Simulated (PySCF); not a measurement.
Computed and published core binding energies of `CC=O`

Measured values to reproduce (core binding energies): C 1s of C1 291.60 eV [2]; C 1s of C2 294.00 eV [2]; O 1s of O3 538.50 eV [2]. Sources and the comparison follow the method.

C2H4O.
Geometry (PBE0-D3(BJ)/def2-TZVP, Å), atoms numbered from 1 in this order:
```
atom  x, y, z in Å
C1    -0.4815    0.0586    0.0328
C2     1.0086    0.0404    0.1422
O3     1.7229    0.9747   -0.0955
H4    -0.9210   -0.2060    0.9997
H5    -0.8353    1.0378   -0.2860
H6    -0.8032   -0.7097   -0.6772
H7     1.4448   -0.9284    0.4725
```

Method used: delta-SCF UKS SCAN, pcX-3 on the ionised atom, pcseg-2 elsewhere, spin-free X2C in PySCF. Vertical ΔSCF values, vacuum level as zero.

```csv
atom,environment,level,this calculation (eV),reference (eV),difference (eV),source
C1,methyl carbon next to a carbonyl,C 1s,291.38,291.36,+0.02,[1]
C1,methyl carbon next to a carbonyl,C 1s,291.38,291.60,-0.22,[2]
C1,methyl carbon next to a carbonyl,C 1s,291.38,292.58,-1.20,[3]
C2,aldehyde carbon,C 1s,293.87,293.97,-0.10,[1]
C2,aldehyde carbon,C 1s,293.87,294.00,-0.13,[2]
C2,aldehyde carbon,C 1s,293.87,295.19,-1.32,[3]
O3,aldehyde oxygen,O 1s,538.31,538.48,-0.17,[1]
O3,aldehyde oxygen,O 1s,538.31,538.50,-0.19,[2]
O3,aldehyde oxygen,O 1s,538.31,540.52,-2.21,[3]
```

[1] computed, CVS-FCI/ACVTZ, gas; Reference energies for non-relativistic core ionization potentials, arXiv:2604.05920 Note: vertical, non-relativistic; basis ACVTZ (aug-cc-pCVXZ family as the paper defines it).
[2] measured, gas; Reference energies for non-relativistic core ionization potentials, arXiv:2604.05920
[3] computed, CVS-FCI/ACVDZ, gas; Reference energies for non-relativistic core ionization potentials, arXiv:2604.05920 Note: vertical, non-relativistic; basis ACVDZ (aug-cc-pCVXZ family as the paper defines it).

Q: How far is it from the measured entries?

A: Over the 3 different measured values (3 distinct lines) the mean signed difference is -0.18 eV, the mean unsigned one 0.18 eV and the largest 0.22 eV; the computed references in the table aren't counted. The calculation is vertical and has no vibrational structure, and measured positions depend on the energy calibration.

The listed C 1s values span 2.49 eV, from C1 (bonded to C and 3 H) to C2 (bonded to O (double bond), C and H). Summing the Pauling electronegativity differences to the bonded atoms, each weighted by its formal bond order, gives -1.05 for the lowest site and +1.43 for the highest.

The unrestricted hole states depart most from a pure doublet (⟨S²⟩ = 0.75; over 0.85 named) for C 1s of C2 (0.86), which makes this value less certain. Isolated species at its PBE0-D3(BJ)/def2-TZVP geometry, gas phase.

Run time: the PySCF run behind this (7 atoms in its input) took 39 s on one thread of Arm Neoverse N1, with a peak memory of 0.58 GiB. The host was shared, so the time is rough.
